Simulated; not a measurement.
# BH₃F (doublet): PBE, r2SCAN, B97M-V over a scan of the distance B1–H4 along a hydrogen transfer, cc-pVDZ

How well do these functionals follow the top wave-function level for BH₃F (doublet) over a scan of the distance B1–H4 along a hydrogen transfer?

Method: cc-pVDZ, all electrons in the functionals; program: unnamed code, Gaussian basis.

To be run: PBE, r2SCAN, B97M-V, at 1.110 Å; 1.194 Å; 1.278 Å; 1.363 Å; 1.448 Å; 1.533 Å; 1.617 Å; 1.702 Å; 1.787 Å.

16 further runs of the same task are left out: 9 for a known fault of the program, 1 for a mislabelled method, 5 that didn't finish, 1 set aside as unsound or not needed.

## (1) The system

The geometry derives from fragments relaxed apart (PBE0/def2-TZVP) and kept rigid, so it is no stationary point. A hydrogen atom is moved between rigid fragments.

5 atoms, charge 0, spin multiplicity 2.

Atoms are counted from 1 here; the program's logs count them from 0.

Bond lengths: B1–H2 1.193 Å, B1–H3 1.193 Å, B1–H4 1.193 Å. Angles: H2–B1–H3 120.0°, H2–B1–H4 120.0°, H3–B1–H4 120.0°.

No dispersion term is added; B97M-V holds VV10 nonlocal correlation.

The geometry shown and the zero of energy belong to the point 1.194 Å. The yardstick, UCCSDT(Q), and other wave-function levels (R restricted, U unrestricted, valence and pair active spaces) come from earlier runs.

## (2) PBE, 1.110 Å

Input file in.yaml:

```yaml
crystal:
  periodic: [false, false, false]
  atoms:
    - {symbol: B, position_ang: [-1.552226, 0.000000, 0.000000]}
    - {symbol: H, position_ang: [-2.148959, 1.033571, 0.000000]}
    - {symbol: H, position_ang: [-2.148959, -1.033571, 0.000000]}
    - {symbol: H, position_ang: [-0.442226, 0.000000, 0.000000]}
    - {symbol: F, position_ang: [1.134774, 0.000000, 0.000000]}
basis:
  gaussian: {orbitals: cc-pVDZ}
magnetization: {spin_polarized: true, initial_magnetization: 1}
hamiltonian: {xc: {name: PBE}}
output: {orbitals: {seedname: orbitals}}
```

Command:

```
dft run in.yaml --threads 1 --pin off --events-out ev --progress --plain --max-ram 2393MiB
```

The program printed (excerpt; [...] marks lines left out):

```text
Functional definition: PBE
  name "PBE"
  cite "Perdew, Burke & Ernzerhof, Phys. Rev. Lett. 77, 3865 (1996) doi:10.1103/PhysRevLett.77.3865"
  parent pbe
[...]
464 factors; their error is unknown
[...]
mean field -3433.57864936 eV, -126.1816880008 hartree, gradient 2.4e-5 eV, S^2 0.751646; 7 other end points of the search recorded, 0 dependent functions left out
reference -3433.57867280 eV, -126.1816888622 hartree; 9, 8 occupied and 34, 35 virtual orbitals, 464 factors
Total energy: -3433.57867280 eV, -126.1816888622 hartree
```

Run time: 1.1 s. Hardware: 1 thread of AMD EPYC 9R45, shared host.

From the report: ⟨S²⟩ of the determinant 0.752 (pure doublet: 0.75).

## (3) PBE, 1.194 Å

Input file in.yaml:

```yaml
crystal:
  periodic: [false, false, false]
  atoms:
    - {symbol: B, position_ang: [-1.554788, 0.000000, 0.000000]}
    - {symbol: H, position_ang: [-2.151522, 1.033571, 0.000000]}
    - {symbol: H, position_ang: [-2.151522, -1.033571, 0.000000]}
    - {symbol: H, position_ang: [-0.361323, 0.000000, 0.000000]}
    - {symbol: F, position_ang: [1.132212, 0.000000, 0.000000]}
basis:
  gaussian: {orbitals: cc-pVDZ}
magnetization: {spin_polarized: true, initial_magnetization: 1}
hamiltonian: {xc: {name: PBE}}
output: {orbitals: {seedname: orbitals}}
```

Launched as before.

The program printed (excerpt; [...] marks lines left out):

```text
Functional definition: PBE
  name "PBE"
  cite "Perdew, Burke & Ernzerhof, Phys. Rev. Lett. 77, 3865 (1996) doi:10.1103/PhysRevLett.77.3865"
  parent pbe
[...]
464 factors; their error is unknown
[...]
mean field -3433.86797992 eV, -126.1923207026 hartree, gradient 3.0e-5 eV, S^2 0.751959; 7 other end points of the search recorded, 0 dependent functions left out
reference -3433.86800325 eV, -126.1923215601 hartree; 9, 8 occupied and 34, 35 virtual orbitals, 464 factors
Total energy: -3433.86800325 eV, -126.1923215601 hartree
```

It took 1.1 s on 1 thread of AMD EPYC 9R45, shared host.

From the report: ⟨S²⟩ of the determinant 0.752 (pure doublet: 0.75).

## (4) PBE, 1.278 Å

Input file in.yaml:

```yaml
crystal:
  periodic: [false, false, false]
  atoms:
    - {symbol: B, position_ang: [-1.557383, 0.000000, 0.000000]}
    - {symbol: H, position_ang: [-2.154117, 1.033571, 0.000000]}
    - {symbol: H, position_ang: [-2.154117, -1.033571, 0.000000]}
    - {symbol: H, position_ang: [-0.279383, 0.000000, 0.000000]}
    - {symbol: F, position_ang: [1.129617, 0.000000, 0.000000]}
basis:
  gaussian: {orbitals: cc-pVDZ}
magnetization: {spin_polarized: true, initial_magnetization: 1}
hamiltonian: {xc: {name: PBE}}
output: {orbitals: {seedname: orbitals}}
```

Launched as before.

The program printed (excerpt; [...] marks lines left out):

```text
Functional definition: PBE
  name "PBE"
  cite "Perdew, Burke & Ernzerhof, Phys. Rev. Lett. 77, 3865 (1996) doi:10.1103/PhysRevLett.77.3865"
  parent pbe
[...]
464 factors; their error is unknown
[...]
mean field -3434.02764907 eV, -126.1981884358 hartree, gradient 3.1e-5 eV, S^2 0.752326; 8 other end points of the search recorded, 0 dependent functions left out
reference -3434.02767238 eV, -126.1981892924 hartree; 9, 8 occupied and 34, 35 virtual orbitals, 464 factors
Total energy: -3434.02767238 eV, -126.1981892924 hartree
```

Run time: 0.99 s. Hardware: 1 thread of AMD EPYC 9R45, shared host.

From the report: ⟨S²⟩ of the determinant 0.752 (pure doublet: 0.75).

From 1.194 Å: -3.7 kcal/mol.

## (5) PBE, 1.363 Å

Input file in.yaml:

```yaml
crystal:
  periodic: [false, false, false]
  atoms:
    - {symbol: B, position_ang: [-1.559993, 0.000000, 0.000000]}
    - {symbol: H, position_ang: [-2.156726, 1.033571, 0.000000]}
    - {symbol: H, position_ang: [-2.156726, -1.033571, 0.000000]}
    - {symbol: H, position_ang: [-0.196993, 0.000000, 0.000000]}
    - {symbol: F, position_ang: [1.127007, 0.000000, 0.000000]}
basis:
  gaussian: {orbitals: cc-pVDZ}
magnetization: {spin_polarized: true, initial_magnetization: 1}
hamiltonian: {xc: {name: PBE}}
output: {orbitals: {seedname: orbitals}}
```

Launched as before.

The program printed (excerpt; [...] marks lines left out):

```text
Functional definition: PBE
  name "PBE"
  cite "Perdew, Burke & Ernzerhof, Phys. Rev. Lett. 77, 3865 (1996) doi:10.1103/PhysRevLett.77.3865"
  parent pbe
[...]
464 factors; their error is unknown
[...]
mean field -3434.13161349 eV, -126.2020090578 hartree, gradient 4.0e-5 eV, S^2 0.752636; 6 other end points of the search recorded, 0 dependent functions left out
reference -3434.13163688 eV, -126.2020099172 hartree; 9, 8 occupied and 34, 35 virtual orbitals, 464 factors
Total energy: -3434.13163688 eV, -126.2020099172 hartree
```

It took 0.93 s on 1 thread of AMD EPYC 9R45, shared host.

From the report: ⟨S²⟩ of the determinant 0.753 (pure doublet: 0.75).

From 1.194 Å: -6.1 kcal/mol.

## (6) PBE, 1.448 Å

Input file in.yaml:

```yaml
crystal:
  periodic: [false, false, false]
  atoms:
    - {symbol: B, position_ang: [-1.562602, 0.000000, 0.000000]}
    - {symbol: H, position_ang: [-2.159335, 1.033571, 0.000000]}
    - {symbol: H, position_ang: [-2.159335, -1.033571, 0.000000]}
    - {symbol: H, position_ang: [-0.114602, 0.000000, 0.000000]}
    - {symbol: F, position_ang: [1.124398, 0.000000, 0.000000]}
basis:
  gaussian: {orbitals: cc-pVDZ}
magnetization: {spin_polarized: true, initial_magnetization: 1}
hamiltonian: {xc: {name: PBE}}
output: {orbitals: {seedname: orbitals}}
```

The command is unchanged.

The program printed (excerpt; [...] marks lines left out):

```text
Functional definition: PBE
  name "PBE"
  cite "Perdew, Burke & Ernzerhof, Phys. Rev. Lett. 77, 3865 (1996) doi:10.1103/PhysRevLett.77.3865"
  parent pbe
[...]
464 factors; their error is unknown
[...]
mean field -3434.23544871 eV, -126.2058249316 hartree, gradient 5.7e-5 eV, S^2 0.752702; 0 other end points of the search recorded, 0 dependent functions left out
reference -3434.23547225 eV, -126.2058257968 hartree; 9, 8 occupied and 34, 35 virtual orbitals, 464 factors
Total energy: -3434.23547225 eV, -126.2058257968 hartree
```

Run time: 0.36 s. Hardware: 1 thread of AMD EPYC 9R45, shared host.

From the report: ⟨S²⟩ of the determinant 0.753 (pure doublet: 0.75).

From 1.194 Å: -8.5 kcal/mol.

## (7) PBE, 1.533 Å

Input file in.yaml:

```yaml
crystal:
  periodic: [false, false, false]
  atoms:
    - {symbol: B, position_ang: [-1.565212, 0.000000, 0.000000]}
    - {symbol: H, position_ang: [-2.161945, 1.033571, 0.000000]}
    - {symbol: H, position_ang: [-2.161945, -1.033571, 0.000000]}
    - {symbol: H, position_ang: [-0.032212, 0.000000, 0.000000]}
    - {symbol: F, position_ang: [1.121788, 0.000000, 0.000000]}
basis:
  gaussian: {orbitals: cc-pVDZ}
magnetization: {spin_polarized: true, initial_magnetization: 1}
hamiltonian: {xc: {name: PBE}}
output: {orbitals: {seedname: orbitals}}
```

Launched as before.

The program printed (excerpt; [...] marks lines left out):

```text
Functional definition: PBE
  name "PBE"
  cite "Perdew, Burke & Ernzerhof, Phys. Rev. Lett. 77, 3865 (1996) doi:10.1103/PhysRevLett.77.3865"
  parent pbe
[...]
464 factors; their error is unknown
[...]
mean field -3434.36619743 eV, -126.2106298587 hartree, gradient 4.6e-5 eV, S^2 0.752453; 0 other end points of the search recorded, 0 dependent functions left out
reference -3434.36622119 eV, -126.2106307316 hartree; 9, 8 occupied and 34, 35 virtual orbitals, 464 factors
Total energy: -3434.36622119 eV, -126.2106307316 hartree
```

Wall time 0.36 s (1 thread of AMD EPYC 9R45, shared host).

From the report: ⟨S²⟩ of the determinant 0.752 (pure doublet: 0.75).

From 1.194 Å: -11.5 kcal/mol.

## (8) PBE, 1.617 Å

Input file in.yaml:

```yaml
crystal:
  periodic: [false, false, false]
  atoms:
    - {symbol: B, position_ang: [-1.567790, 0.000000, 0.000000]}
    - {symbol: H, position_ang: [-2.164524, 1.033571, 0.000000]}
    - {symbol: H, position_ang: [-2.164524, -1.033571, 0.000000]}
    - {symbol: H, position_ang: [0.049210, 0.000000, 0.000000]}
    - {symbol: F, position_ang: [1.119210, 0.000000, 0.000000]}
basis:
  gaussian: {orbitals: cc-pVDZ}
magnetization: {spin_polarized: true, initial_magnetization: 1}
hamiltonian: {xc: {name: PBE}}
output: {orbitals: {seedname: orbitals}}
```

Launched as before.

The program printed (excerpt; [...] marks lines left out):

```text
Functional definition: PBE
  name "PBE"
  cite "Perdew, Burke & Ernzerhof, Phys. Rev. Lett. 77, 3865 (1996) doi:10.1103/PhysRevLett.77.3865"
  parent pbe
[...]
464 factors; their error is unknown
[...]
mean field -3434.50664190 eV, -126.2157910976 hartree, gradient 5.7e-5 eV, S^2 0.752075; 0 other end points of the search recorded, 0 dependent functions left out
reference -3434.50666589 eV, -126.2157919791 hartree; 9, 8 occupied and 34, 35 virtual orbitals, 464 factors
Total energy: -3434.50666589 eV, -126.2157919791 hartree
```

It took 0.39 s on 1 thread of AMD EPYC 9R45, shared host.

From the report: ⟨S²⟩ of the determinant 0.752 (pure doublet: 0.75).

From 1.194 Å: -14.7 kcal/mol.

## (9) PBE, 1.702 Å

Input file in.yaml:

```yaml
crystal:
  periodic: [false, false, false]
  atoms:
    - {symbol: B, position_ang: [-1.570400, 0.000000, 0.000000]}
    - {symbol: H, position_ang: [-2.167133, 1.033571, 0.000000]}
    - {symbol: H, position_ang: [-2.167133, -1.033571, 0.000000]}
    - {symbol: H, position_ang: [0.131600, 0.000000, 0.000000]}
    - {symbol: F, position_ang: [1.116600, 0.000000, 0.000000]}
basis:
  gaussian: {orbitals: cc-pVDZ}
magnetization: {spin_polarized: true, initial_magnetization: 1}
hamiltonian: {xc: {name: PBE}}
output: {orbitals: {seedname: orbitals}}
```

The command is unchanged.

The program printed (excerpt; [...] marks lines left out):

```text
Functional definition: PBE
  name "PBE"
  cite "Perdew, Burke & Ernzerhof, Phys. Rev. Lett. 77, 3865 (1996) doi:10.1103/PhysRevLett.77.3865"
  parent pbe
[...]
464 factors; their error is unknown
[...]
mean field -3434.58981574 eV, -126.2188476800 hartree, gradient 1.7e-5 eV, S^2 0.751777; 0 other end points of the search recorded, 0 dependent functions left out
reference -3434.58983999 eV, -126.2188485710 hartree; 9, 8 occupied and 34, 35 virtual orbitals, 464 factors
Total energy: -3434.58983999 eV, -126.2188485710 hartree
```

Run time: 0.36 s. Hardware: 1 thread of AMD EPYC 9R45, shared host.

From the report: ⟨S²⟩ of the determinant 0.752 (pure doublet: 0.75).

From 1.194 Å: -16.6 kcal/mol.

## (10) PBE, 1.787 Å

Input file in.yaml:

```yaml
crystal:
  periodic: [false, false, false]
  atoms:
    - {symbol: B, position_ang: [-1.573009, 0.000000, 0.000000]}
    - {symbol: H, position_ang: [-2.169742, 1.033571, 0.000000]}
    - {symbol: H, position_ang: [-2.169742, -1.033571, 0.000000]}
    - {symbol: H, position_ang: [0.213991, 0.000000, 0.000000]}
    - {symbol: F, position_ang: [1.113991, 0.000000, 0.000000]}
basis:
  gaussian: {orbitals: cc-pVDZ}
magnetization: {spin_polarized: true, initial_magnetization: 1}
hamiltonian: {xc: {name: PBE}}
output: {orbitals: {seedname: orbitals}}
```

Launched as before.

The program printed (excerpt; [...] marks lines left out):

```text
Functional definition: PBE
  name "PBE"
  cite "Perdew, Burke & Ernzerhof, Phys. Rev. Lett. 77, 3865 (1996) doi:10.1103/PhysRevLett.77.3865"
  parent pbe
[...]
464 factors; their error is unknown
[...]
mean field -3434.47044799 eV, -126.2144609958 hartree, gradient 1.3e-5 eV, S^2 0.751619; 0 other end points of the search recorded, 0 dependent functions left out
reference -3434.47047254 eV, -126.2144618982 hartree; 9, 8 occupied and 34, 35 virtual orbitals, 464 factors
Total energy: -3434.47047254 eV, -126.2144618982 hartree
```

Wall time 0.33 s (1 thread of AMD EPYC 9R45, shared host).

From the report: ⟨S²⟩ of the determinant 0.752 (pure doublet: 0.75).

From 1.194 Å: -13.9 kcal/mol.

## (11) r2SCAN, 1.110 Å

Input file in.yaml:

```yaml
crystal:
  periodic: [false, false, false]
  atoms:
    - {symbol: B, position_ang: [-1.552226, 0.000000, 0.000000]}
    - {symbol: H, position_ang: [-2.148959, 1.033571, 0.000000]}
    - {symbol: H, position_ang: [-2.148959, -1.033571, 0.000000]}
    - {symbol: H, position_ang: [-0.442226, 0.000000, 0.000000]}
    - {symbol: F, position_ang: [1.134774, 0.000000, 0.000000]}
basis:
  gaussian: {orbitals: cc-pVDZ}
magnetization: {spin_polarized: true, initial_magnetization: 1}
hamiltonian: {xc: {name: r2SCAN}}
output: {forces: true}
```

Same command.

The program printed:

```text
Functional definition: r2SCAN
  name "r2SCAN"
  cite "Furness, Kaplan, Ning, Perdew & Sun, J. Phys. Chem. Lett. 11, 8208 (2020) doi:10.1021/acs.jpclett.0c02405"
  cite "Furness, Kaplan, Ning, Perdew & Sun, J. Phys. Chem. Lett. 11, 9248 (2020) doi:10.1021/acs.jpclett.0c03077"
  parent r2scan
  parameter k0 = 0.174
  parameter k1 = 0.065
  parameter a1 = 4.9479
  exchange = r2scan_x(k0 = k0, k1 = k1, a1 = a1)
  correlation = r2scan_c
464 factors; their error is unknown
mean field evaluation 1: about -3435.3481 eV, gradient 1.1e1 eV
mean field evaluation 2: about -3435.7502 eV, gradient 7.6e0 eV
mean field evaluation 4: about -3435.9940 eV, gradient 1.6e0 eV
mean field evaluation 8: about -3435.9839 eV, gradient 6.1e-2 eV
mean field evaluation 16: about -3435.3538 eV, gradient 6.9e0 eV
mean field -3435.98395051 eV, -126.2700811878 hartree, gradient 3.1e-5 eV, S^2 0.753752; 1 other end points of the search recorded, 0 dependent functions left out
the calculation of the forces begins
reference -3435.98395822 eV, -126.2700814709 hartree; 9, 8 occupied and 34, 35 virtual orbitals, 464 factors
Total energy: -3435.98395822 eV, -126.2700814709 hartree
Atom 0 at    -1.552226     0.000000     0.000000 Å, force    -3.825674     0.000000     0.000000 eV/Å
Atom 1 at    -2.148959     1.033571     0.000000 Å, force     0.096578     0.318214     0.000000 eV/Å
Atom 2 at    -2.148959    -1.033571     0.000000 Å, force     0.096578    -0.318214    -0.000000 eV/Å
Atom 3 at    -0.442226     0.000000     0.000000 Å, force     4.117706    -0.000000     0.000000 eV/Å
Atom 4 at     1.134774     0.000000     0.000000 Å, force    -0.485188    -0.000000    -0.000000 eV/Å
Dipole moment:    -0.357357     0.000000    -0.000000 e Å
```

Run time: 0.81 s. Hardware: 1 thread of AMD EPYC 9R45, shared host.

From the report: ⟨S²⟩ of the determinant 0.754 (pure doublet: 0.75).

(Part 1 of 3 ends here.)
